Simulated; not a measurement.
# AlPNH (triplet): correlated methods under varied settings at a displaced geometry (v2), part 2 of 2

Gaussian basis; the settings change from run to run. Earlier steps stand in the parts before.

## 5. BCCD(T)/cc-pVDZ

The input, in.yaml:

```yaml
crystal:
  periodic: [false, false, false]
  atoms:
    - {symbol: N, position_ang: [0.064568, 0.023749, 1.121179]}
    - {symbol: Al, position_ang: [-0.100306, 0.032123, -0.497233]}
    - {symbol: P, position_ang: [-0.023685, -0.000301, -2.765459]}
    - {symbol: H, position_ang: [0.059423, -0.055571, 2.141514]}
basis:
  gaussian: {orbitals: cc-pVDZ}
magnetization: {spin_polarized: true, initial_magnetization: 2}
hamiltonian: {xc: {name: PBE0}}
correlation: {method: bccd_t, electrons: valence}
```

Run with:

```bash
$ dft run in.yaml --threads 1 --pin off --events-out ev --progress --plain --max-ram 2393MiB
```

What it wrote:

```text
Functional definition: PBE0
  name "PBE0"
  cite "Adamo & Barone, J. Chem. Phys. 110, 6158 (1999) doi:10.1063/1.478522"
  cite "Perdew, Burke & Ernzerhof, Phys. Rev. Lett. 77, 3865 (1996) doi:10.1103/PhysRevLett.77.3865"
  parent pbe
  parameter a = 0.25
  parameter kappa = 0.804
  parameter beta = 0.06672455060314922
  exchange = (1 - a)*pbe_x(kappa = kappa, mu = beta*pi^2/3) + a*exact_x
  correlation = pbe_c(beta = beta)
554 factors; integrals over basis functions are off by at most 1.4e-3 eV
mean field evaluation 1: about -17368.7405 eV, gradient 5.0e1 eV
mean field evaluation 2: about -17368.8055 eV, gradient 4.9e1 eV
mean field evaluation 4: about -17376.7066 eV, gradient 1.9e1 eV
mean field evaluation 8: about -17380.9251 eV, gradient 6.3e-1 eV
mean field evaluation 16: about -17380.9441 eV, gradient 2.0e-2 eV
mean field evaluation 32: about -17380.9441 eV, gradient 4.9e-6 eV
mean field evaluation 64: about -17308.6579 eV, gradient 5.1e1 eV
mean field -17380.94413074 eV, -638.7379155777 hartree, gradient 4.9e-6 eV, S^2 2.044800; 4 other end points of the search recorded, 0 dependent functions left out
11 core orbitals not correlated: weight in the atoms' cores, before any rotation towards them, 1.000 or more for the frozen orbitals, at most 0.000 for the correlated occupied ones
reference -17349.91627883 eV, -637.5976630514 hartree; 8, 6 occupied and 36, 38 virtual orbitals, 554 factors
second order -9.18400104 eV of doubles, -0.36020030 eV of singles
cycle   1  -8.80904217 eV  change    7.2e-1 eV  update   2.1e-1
cycle   2  -9.33277662 eV  change   -5.2e-1 eV  update   1.8e-1
cycle   3  -9.49508121 eV  change   -1.6e-1 eV  update   2.9e-2
cycle   4  -9.53879663 eV  change   -4.4e-2 eV  update   1.4e-2
cycle   5  -9.54523067 eV  change   -6.4e-3 eV  update   1.0e-2
cycle   6  -9.54551216 eV  change   -2.8e-4 eV  update   6.6e-3
cycle   7  -9.54529463 eV  change    2.2e-4 eV  update   4.4e-3
cycle   8  -9.54369554 eV  change    1.6e-3 eV  update   2.7e-3
cycle   9  -9.54457876 eV  change   -8.8e-4 eV  update   1.4e-3
cycle  10  -9.54423936 eV  change    3.4e-4 eV  update   5.7e-4
cycle  11  -9.54431052 eV  change   -7.1e-5 eV  update   3.3e-4
cycle  12  -9.54454226 eV  change   -2.3e-4 eV  update   1.3e-4
cycle  13  -9.54453212 eV  change    1.0e-5 eV  update   6.0e-5
cycle  14  -9.54456729 eV  change   -3.5e-5 eV  update   3.7e-5
cycle  15  -9.54457457 eV  change   -7.3e-6 eV  update   1.7e-5
perturbative correction -0.47883438 eV, -0.0175968389 hartree
Total energy: -17359.93968778 eV, -637.9660165362 hartree
```

It took 7.5 s on 1 thread of Arm Neoverse V2, shared host.

From the report: ⟨S²⟩ of the determinant 2.045 (pure triplet: 2.00); correlation -10.0234 eV; largest double amplitude 0.05.

## 6. HF/cc-pVDZ

Changes to in.yaml since step 5:

```diff
@@ -9,4 +9,4 @@
   gaussian: {orbitals: cc-pVDZ}
-magnetization: {spin_polarized: true, initial_magnetization: 2}
-hamiltonian: {xc: {name: PBE0}}
-correlation: {method: bccd_t, electrons: valence}
+magnetization: {spin_polarized: false, initial_magnetization: 2}
+hamiltonian: {xc: hf}
+output: {forces: true, orbitals: {seedname: orbitals}}
```

Same command.

What it wrote:

```text
Functional definition: HF
  name "HF"
  cite "Fock, Z. Phys. 61, 126 (1930) doi:10.1007/BF01340294"
  parent pbe
  exchange = exact_x
  correlation = 0
554 factors; integrals over basis functions are off by at most 1.4e-3 eV
mean field evaluation 1: about -17343.4347 eV, gradient 4.9e1 eV
mean field evaluation 2: about -17343.4374 eV, gradient 4.9e1 eV
mean field evaluation 4: about -17347.4847 eV, gradient 2.5e1 eV
mean field evaluation 8: about -17350.3459 eV, gradient 4.1e-1 eV
mean field evaluation 16: about -17303.9208 eV, gradient 1.1e2 eV
mean field evaluation 32: about -17348.6847 eV, gradient 1.0e1 eV
mean field evaluation 64: about -17347.5740 eV, gradient 6.0e0 eV
mean field evaluation 96: about -17349.7769 eV, gradient 2.8e-1 eV
mean field evaluation 128: about -17346.0708 eV, gradient 6.2e0 eV
mean field evaluation 160: about -17345.4409 eV, gradient 4.8e0 eV
mean field evaluation 192: about -17344.8030 eV, gradient 2.4e0 eV
mean field evaluation 224: about -17318.8216 eV, gradient 4.2e1 eV
mean field -17350.34662999 eV, -637.6134781650 hartree, gradient 1.5e-5 eV, S^2 2.000000; 1 other end points of the search recorded, 0 dependent functions left out
the calculation of the forces begins
reference -17350.34662999 eV, -637.6134781650 hartree; 19, 17 occupied and 36, 38 virtual orbitals, 554 factors
Total energy: -17350.34662999 eV, -637.6134781650 hartree
Atom 0 at     0.064568     0.023749     1.121179 Å, force    -0.118634    -0.147508     0.758704 eV/Å
Atom 1 at    -0.100306     0.032123    -0.497233 Å, force     0.177920    -0.043413     1.534156 eV/Å
Atom 2 at    -0.023685    -0.000301    -2.765459 Å, force    -0.033866     0.022317    -0.708561 eV/Å
Atom 3 at     0.059423    -0.055571     2.141514 Å, force    -0.025419     0.168604    -1.584299 eV/Å
Dipole moment:    -0.115345    -0.004893    -0.562447 e Å
```

Wall time 2.2 s (1 thread of Arm Neoverse V2, shared host).

## 7. CCSDT(Q)/B/STO-3G

Changes to in.yaml since step 6:

```diff
@@ -8,5 +8,6 @@
 basis:
-  gaussian: {orbitals: cc-pVDZ}
+  gaussian: {orbitals: STO-3G}
 magnetization: {spin_polarized: false, initial_magnetization: 2}
-hamiltonian: {xc: hf}
-output: {forces: true, orbitals: {seedname: orbitals}}
+hamiltonian: {xc: {name: PBE}, pseudopotentials: {relativity: none}}
+correlation: {method: ccsdt_q_b, electrons: all}
+accuracy: high
```

The command is unchanged.

What it wrote:

```text
Functional definition: PBE
  name "PBE"
  cite "Perdew, Burke & Ernzerhof, Phys. Rev. Lett. 77, 3865 (1996) doi:10.1103/PhysRevLett.77.3865"
  parent pbe
  parameter kappa = 0.804
  parameter beta = 0.06672455060314922
  exchange = pbe_x(kappa = kappa, mu = beta*pi^2/3)
  correlation = pbe_c(beta = beta)
413 factors; integrals over basis functions are off by at most 1.2e-8 eV
mean field evaluation 1: about -17163.4525 eV, gradient 4.5e1 eV
mean field evaluation 2: about -17163.4284 eV, gradient 4.5e1 eV
mean field evaluation 4: about -17164.0392 eV, gradient 3.7e1 eV
mean field evaluation 8: about -17172.6437 eV, gradient 7.5e0 eV
mean field evaluation 16: about -17172.8744 eV, gradient 7.6e-3 eV
mean field evaluation 32: about -17171.8063 eV, gradient 9.2e0 eV
mean field evaluation 64: about -17126.7806 eV, gradient 5.1e1 eV
mean field -17172.87442922 eV, -631.0914950816 hartree, gradient 3.4e-8 eV, S^2 2.000000; 4 other end points of the search recorded, 0 dependent functions left out
mean field evaluation 96: about -17146.2803 eV, gradient 8.1e-2 eV
mean field evaluation 128: about -17146.2576 eV, gradient 1.1e-1 eV
mean field evaluation 160: about -17145.4068 eV, gradient 3.1e0 eV
mean field evaluation 192: about -17143.3630 eV, gradient 4.7e0 eV
mean field evaluation 224: about -17146.2804 eV, gradient 3.4e-2 eV
reference -17144.71057318 eV, -630.0564924621 hartree; 19, 17 occupied and 5, 7 virtual orbitals, 413 factors
second order -4.89666116 eV of doubles, -1.17250326 eV of singles
cycle   1  -4.00143064 eV  change     1.9e0 eV  update   3.7e-1
cycle   2  -5.43409628 eV  change    -1.4e0 eV  update   4.0e-1
cycle   3  -5.67790087 eV  change   -2.4e-1 eV  update   4.0e-2
cycle   4  -5.83936727 eV  change   -1.6e-1 eV  update   2.7e-2
cycle   5  -5.81741701 eV  change    2.2e-2 eV  update   9.6e-3
cycle   6  -5.82064976 eV  change   -3.2e-3 eV  update   6.4e-3
cycle   7  -5.82872207 eV  change   -8.1e-3 eV  update   3.4e-3
cycle   8  -5.82829093 eV  change    4.3e-4 eV  update   2.1e-3
cycle   9  -5.82652331 eV  change    1.8e-3 eV  update   1.3e-3
cycle  10  -5.82828599 eV  change   -1.8e-3 eV  update   7.3e-4
cycle  11  -5.82855542 eV  change   -2.7e-4 eV  update   3.3e-4
cycle  12  -5.82883519 eV  change   -2.8e-4 eV  update   2.2e-4
cycle  13  -5.82867456 eV  change    1.6e-4 eV  update   1.1e-4
cycle  14  -5.82868307 eV  change   -8.5e-6 eV  update   5.5e-5
cycle  15  -5.82868893 eV  change   -5.9e-6 eV  update   3.6e-5
cycle  16  -5.82865911 eV  change    3.0e-5 eV  update   2.6e-5
cycle  17  -5.82865331 eV  change    5.8e-6 eV  update   1.5e-5
cycle  18  -5.82866212 eV  change   -8.8e-6 eV  update   8.7e-6
cycle  19  -5.82866188 eV  change    2.4e-7 eV  update   5.0e-6
cycle  20  -5.82866064 eV  change    1.2e-6 eV  update   3.3e-6
cycle  21  -5.82865942 eV  change    1.2e-6 eV  update   1.9e-6
cycle  22  -5.82866080 eV  change   -1.4e-6 eV  update   1.0e-6
cycle  23  -5.82866176 eV  change   -9.6e-7 eV  update   6.4e-7
cycle  24  -5.82866140 eV  change    3.6e-7 eV  update   3.8e-7
cycle  25  -5.82866164 eV  change   -2.5e-7 eV  update   2.5e-7
cycle  26  -5.82866165 eV  change   -5.0e-9 eV  update   1.5e-7
cycle  27  -5.82866125 eV  change    4.0e-7 eV  update   1.2e-7
cycle  28  -5.82866129 eV  change   -4.3e-8 eV  update   9.2e-8
cycle  29  -5.82866118 eV  change    1.1e-7 eV  update   5.6e-8
cycle  30  -5.82866114 eV  change    3.7e-8 eV  update   3.2e-8
cycle  31  -5.82866115 eV  change   -6.4e-9 eV  update   2.2e-8
cycle  32  -5.82866116 eV  change   -1.2e-8 eV  update   1.4e-8
cycle  33  -5.82866116 eV  change    3.0e-9 eV  update   7.1e-9
cycle  34  -5.82866116 eV  change   -5.6e-9 eV  update   4.5e-9
cycle  35  -5.82866116 eV  change   7.0e-10 eV  update   2.6e-9
perturbative correction 0.00434985 eV, 0.0001598541 hartree
Total energy: -17150.53488449 eV, -630.2705319549 hartree
```

Run time: 24 s. Hardware: 1 thread of Arm Neoverse V2, shared host; peak memory 1 GiB.

From the report: correlation -5.8243 eV; T1 0.027; largest double amplitude 0.10. The orbitals are Kohn-Sham ones, so correlation energy and T1 don't compare with those on Hartree-Fock orbitals.

## 8. All runs side by side

```csv
level,correlated,functions,energy (eV),time
BCCD on ROHF/cc-pVDZ,outside noble gas,55,-17359.5394,23 s
CCSD on UHF/def2-mTZVP,outside noble gas,66,-17359.9280,20 s
HF/cc-pVDZ,,55,-17350.3468,2.5 s
BCCD(T)/cc-pVDZ (on PBE0 orbitals),valence,55,-17359.9397,7.5 s
HF/cc-pVDZ,,55,-17350.3466,2.2 s
CCSDT(Q)/B/STO-3G (on PBE orbitals),all,24,-17150.5349,24 s
```

## 9. Summary of results

The summary covers parts 1 to 2.

| quantity | value |
| --- | --- |
| runs | 6 |
| quickest | HF/cc-pVDZ, 2.2 s |
| slowest | CCSDT(Q)/B/STO-3G (on PBE orbitals), 24 s |

**Reading.** Total energies in different bases, with other cores or another treatment of relativity can't be set against each other. CCSDT(Q)/B/STO-3G (on PBE orbitals) took 11 times as long as HF/cc-pVDZ; the jobs differ in more than the method.
